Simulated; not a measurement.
According to plane-wave PAW r²SCAN+D4, Te in the trigonal Se type structure (P3_121) relaxes to a = 4.516 Å, c = 5.925 Å.

The Kohn–Sham gap is 0.40 eV (indirect). The valence maximum lies on the H–K line, 6 % of the way from H and the conduction minimum at H (2 equivalent valleys).

Measured, for comparison: gap (eV) 0.33 [compiled measured gap; temperature not stated; as given in Manish Kothakonda, Aaron D. Kaplan, Eric B. Isaacs et al., ACS Materials Au (2022), arXiv:2208.02841] against 0.40 (no spin–orbit coupling); V (Å³/atom) 33.30 [static lattice; 0 K; as given in K. Lejaeghere, V. Van Speybroeck, G. Van Oost et al., Critical reviews in solid state and materials sciences (2013), arXiv:1204.2733] against 34.89. The calculation is for a static lattice.

The r²SCAN+D4 relaxation kept the symmetry of its start. Scalar-relativistic: spin–orbit coupling is off unless named, which matters more the heavier the elements.

Potentials: the earlier of the program's two PAW sets. The files were generated under PBE; for other functionals the program regenerates the frozen cores, and for LDA and PBEsol the local potential too.
